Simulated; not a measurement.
# CH3Cl (triplet): correlated methods under varied settings at distance Cl1–H2 along a hydrogen transfer = 1.632 Å

What do other methods and options give for CH3Cl (triplet) at this geometry, and how long do they take?

Computed with an electronic-structure code, Gaussian basis. Level: the settings change from run to run.

3 further runs of the same task are left out: 3 that didn't finish.

### 1 What is computed

The geometry derives from fragments relaxed apart (PBE0/def2-TZVP) and kept rigid, so it is no stationary point. A hydrogen atom is moved between rigid fragments.

5 atoms, charge 0, spin multiplicity 3.

Atoms are counted from 1 here; the program's logs count them from 0.

Bond lengths: H2–C3 1.355 Å, C3–H4 1.079 Å, C3–H5 1.079 Å. Angles: H2–C3–H4 112.6°, H2–C3–H5 112.6°, H4–C3–H5 134.8°.

### 2 CCSD(T) on UHF/def2-SVP

Contents of in.yaml:

```yaml
crystal:
  periodic: [false, false, false]
  atoms:
    - {symbol: Cl, position_ang: [-0.878987, 0.000000, 0.000000]}
    - {symbol: H, position_ang: [0.753013, 0.000000, 0.000000]}
    - {symbol: C, position_ang: [2.108013, 0.000000, 0.000000]}
    - {symbol: H, position_ang: [2.522481, 0.000000, 0.996161]}
    - {symbol: H, position_ang: [2.522481, 0.000000, -0.996161]}
basis:
  gaussian: {orbitals: def2-SVP}
magnetization: {spin_polarized: true, initial_magnetization: 2}
correlation: {method: ccsd_t, electrons: valence, diis_vectors: 1}
```

Command:

```
> dft run in.yaml --threads 1 --pin off --events-out ev --progress --plain --max-ram 2393MiB
```

The program printed, cut to the lines that bear on the results:

```text
Functional definition: HF
  name "HF"
  cite "Fock, Z. Phys. 61, 126 (1930) doi:10.1007/BF01340294"
  parent pbe
[...]
467 factors; integrals over basis functions are off by at most 1.3e-3 eV
[...]
mean field -13573.38331994 eV, -498.8126366383 hartree, gradient 8.1e-6 eV, S^2 2.068981; 8 other end points of the search recorded, 0 dependent functions left out
determinant -13573.38331994 eV, -498.8126366383 hartree, with singles and doubles -13581.14100013 eV, -499.0977261266 hartree
determinant -13571.96209510 eV, -498.7604075885 hartree, with singles and doubles -13579.76154439 eV, -499.0470320635 hartree
determinant -13571.95418693 eV, -498.7601169688 hartree, with singles and doubles -13579.75577095 eV, -499.0468198934 hartree
6 core orbitals not correlated: weight in the atoms' cores, before any rotation towards them, 1.000 or more for the frozen orbitals, at most 0.000 for the correlated occupied ones
reference -13573.38331994 eV, -498.8126366383 hartree; 8, 6 occupied and 33, 35 virtual orbitals, 467 factors
second order -6.70060463 eV of doubles, -0.00000000 eV of singles
cycle   1  -7.75790053 eV  change   -2.2e-4 eV  update   3.7e-4
[...]
cycle   8  -7.75808398 eV  change   -5.6e-6 eV  update   1.1e-5
perturbative correction -0.15003123 eV, -0.0055135459 hartree
Total energy: -13581.29143515 eV, -499.1032545117 hartree
```

Wall time 3 s (1 thread of Arm Neoverse V2, shared host).

From the report: ⟨S²⟩ of the determinant 2.069 (pure triplet: 2.00); correlation -7.9081 eV; T1 0.014; largest double amplitude 0.08.

### 3 CCSD(T) on UHF/cc-pVDZ

in.yaml, as its differences from that of step 2:

```diff
@@ -9,4 +9,6 @@
 basis:
-  gaussian: {orbitals: def2-SVP}
+  gaussian: {orbitals: cc-pVDZ}
 magnetization: {spin_polarized: true, initial_magnetization: 2}
-correlation: {method: ccsd_t, electrons: valence, diis_vectors: 1}
+correlation: {method: ccsd_t, electrons: outside_noble_gas}
+scf: {lower_state_search: off}
+output: {forces: true}
```

The command is unchanged.

The program printed, cut to the lines that bear on the results:

```text
Functional definition: HF
  name "HF"
  cite "Fock, Z. Phys. 61, 126 (1930) doi:10.1007/BF01340294"
  parent pbe
[...]
458 factors; integrals over basis functions are off by at most 1.5e-3 eV
[...]
mean field -13578.39908171 eV, -498.9969624833 hartree, gradient 2.0e-6 eV, S^2 2.068368; 0 other end points of the search recorded, 0 dependent functions left out
6 core orbitals not correlated: weight in the atoms' cores, before any rotation towards them, 1.000 or more for the frozen orbitals, at most 0.000 for the correlated occupied ones
reference -13578.39908171 eV, -498.9969624833 hartree; 8, 6 occupied and 33, 35 virtual orbitals, 458 factors
second order -6.78181366 eV of doubles, -0.00000000 eV of singles
cycle   1  -7.54604850 eV  change   -7.6e-1 eV  update   6.1e-2
[...]
cycle  13  -7.85118501 eV  change    3.8e-7 eV  update   8.0e-7
perturbative correction -0.15526745 eV, -0.0057059737 hartree
[...]
Total energy: -13586.40553418 eV, -499.2911941845 hartree
Atom 0 at    -0.878987     0.000000     0.000000 Å, force     0.637384     0.000000     0.000000 eV/Å
Atom 1 at     0.753013     0.000000     0.000000 Å, force     1.135837     0.000000     0.000000 eV/Å
Atom 2 at     2.108013     0.000000     0.000000 Å, force    -2.675560     0.000000     0.000000 eV/Å
Atom 3 at     2.522481     0.000000     0.996161 Å, force     0.451170     0.000000     0.412847 eV/Å
Atom 4 at     2.522481     0.000000    -0.996161 Å, force     0.451170    -0.000000    -0.412847 eV/Å
Dipole moment:     0.461725    -0.000000    -0.000000 e Å
Checks for a lower state left out: starts, cluster_reference, orbital_swaps, neighbouring_geometries, increment
```

It took 4.3 s on 1 thread of Arm Neoverse V2, shared host.

From the report: ⟨S²⟩ of the determinant 2.068 (pure triplet: 2.00); correlation -8.0065 eV; T1 0.014; largest double amplitude 0.07.

### 4 CCSDT on ROHF/STO-3G

in.yaml, as its differences from that of step 3:

```diff
@@ -9,6 +9,5 @@
 basis:
-  gaussian: {orbitals: cc-pVDZ}
-magnetization: {spin_polarized: true, initial_magnetization: 2}
-correlation: {method: ccsd_t, electrons: outside_noble_gas}
-scf: {lower_state_search: off}
+  gaussian: {orbitals: STO-3G}
+magnetization: {spin_polarized: false, initial_magnetization: 2}
+correlation: {method: ccsdt, electrons: all}
 output: {forces: true}
```

Launched as before.

The program printed, cut to the lines that bear on the results:

```text
Functional definition: HF
  name "HF"
  cite "Fock, Z. Phys. 61, 126 (1930) doi:10.1007/BF01340294"
  parent pbe
[...]
266 factors; integrals over basis functions are off by at most 5.3e-8 eV
[...]
mean field -13430.34755983 eV, -493.5561694072 hartree, gradient 1.3e-6 eV, S^2 2.000000; 4 other end points of the search recorded, 0 dependent functions left out
[...]
determinant -13430.34755983 eV, -493.5561694072 hartree, with singles and doubles -13432.59630433 eV, -493.6388092434 hartree
determinant -13429.04982628 eV, -493.5084785787 hartree, with singles and doubles -13431.03833717 eV, -493.5815550063 hartree
determinant -13429.04968484 eV, -493.5084733810 hartree, with singles and doubles -13431.03774484 eV, -493.5815332387 hartree
reference -13430.34755983 eV, -493.5561694072 hartree; 14, 12 occupied and 3, 5 virtual orbitals, 266 factors
second order -1.30252165 eV of doubles, -0.19594829 eV of singles
cycle   1  -1.95774706 eV  change   -4.5e-1 eV  update   5.8e-2
[...]
cycle  13  -2.26075519 eV  change   -2.5e-6 eV  update   6.8e-7
[...]
Total energy: -13432.60831502 eV, -493.6392506279 hartree
Atom 0 at    -0.878987     0.000000     0.000000 Å, force    -0.023908     0.000000    -0.000000 eV/Å
Atom 1 at     0.753013     0.000000     0.000000 Å, force     2.464043     0.000000     0.000000 eV/Å
Atom 2 at     2.108013     0.000000     0.000000 Å, force    -4.307859    -0.000000     0.000000 eV/Å
Atom 3 at     2.522481     0.000000     0.996161 Å, force     0.933862     0.000000     0.753135 eV/Å
Atom 4 at     2.522481     0.000000    -0.996161 Å, force     0.933862    -0.000000    -0.753135 eV/Å
Dipole moment:     0.368819     0.000000     0.000000 e Å
```

It took 3 s on 1 thread of Arm Neoverse V2, shared host.

From the report: correlation -2.2608 eV; T1 0.017; largest double amplitude 0.09.

### 5 CCSDTQ on ROHF/STO-3G

in.yaml, as its differences from that of step 4:

```diff
@@ -11,3 +11,2 @@
 magnetization: {spin_polarized: false, initial_magnetization: 2}
-correlation: {method: ccsdt, electrons: all}
-output: {forces: true}
+correlation: {method: ccsdtq, electrons: valence, diis_vectors: 12}
```

Same command.

The program printed, cut to the lines that bear on the results:

```text
Functional definition: HF
  name "HF"
  cite "Fock, Z. Phys. 61, 126 (1930) doi:10.1007/BF01340294"
  parent pbe
[...]
266 factors; integrals over basis functions are off by at most 5.3e-8 eV
[...]
mean field -13430.34755983 eV, -493.5561694072 hartree, gradient 1.3e-6 eV, S^2 2.000000; 4 other end points of the search recorded, 0 dependent functions left out
[...]
determinant -13430.34755983 eV, -493.5561694072 hartree, with singles and doubles -13432.58804472 eV, -493.6385057084 hartree
determinant -13429.04982628 eV, -493.5084785787 hartree, with singles and doubles -13431.03002929 eV, -493.5812496971 hartree
determinant -13429.04968484 eV, -493.5084733810 hartree, with singles and doubles -13431.02944154 eV, -493.5812280978 hartree
6 core orbitals not correlated: weight in the atoms' cores, before any rotation towards them, 1.000 or more for the frozen orbitals, at most 0.000 for the correlated occupied ones
reference -13430.34755983 eV, -493.5561694072 hartree; 8, 6 occupied and 3, 5 virtual orbitals, 266 factors
second order -1.29355100 eV of doubles, -0.19521501 eV of singles
cycle   1  -1.94909516 eV  change   -4.5e-1 eV  update   5.8e-2
[...]
cycle  16  -2.25359571 eV  change    1.1e-8 eV  update   1.4e-6
Total energy: -13432.60115554 eV, -493.6389875220 hartree
```

It took 34 s on 1 thread of Arm Neoverse V2, shared host; peak memory 0.52 GiB.

From the report: correlation -2.2536 eV; T1 0.024; largest double amplitude 0.09.

### 6 All runs side by side

Where basis and cores are those of an earlier UCCSDT(Q)/cc-pVDZ run (-13586.4415 eV), and the state is the same kind, the miss against it is given.

| level | correlated | functions | energy (eV) | from UCCSDT(Q) (meV) | time |
| --- | --- | --- | --- | --- | --- |
| CCSD(T) on UHF/def2-SVP | valence | 47 | -13581.2914 |  | 3 s |
| CCSD(T) on UHF/cc-pVDZ | outside noble gas | 47 | -13586.4055 | 36.0 | 4.3 s |
| CCSDT on ROHF/STO-3G | all | 17 | -13432.6083 |  | 3 s |
| CCSDTQ on ROHF/STO-3G | valence | 17 | -13432.6012 |  | 34 s |

### 7 What came out

| quantity | value |
| --- | --- |
| runs | 4 |
| quickest | CCSD(T) on UHF/def2-SVP, 3 s |
| slowest | CCSDTQ on ROHF/STO-3G, 34 s |

In words: Total energies in different bases, with other cores or another treatment of relativity can't be set against each other. CCSDTQ on ROHF/STO-3G took 11 times as long as CCSD(T) on UHF/def2-SVP; the jobs differ in more than the method.
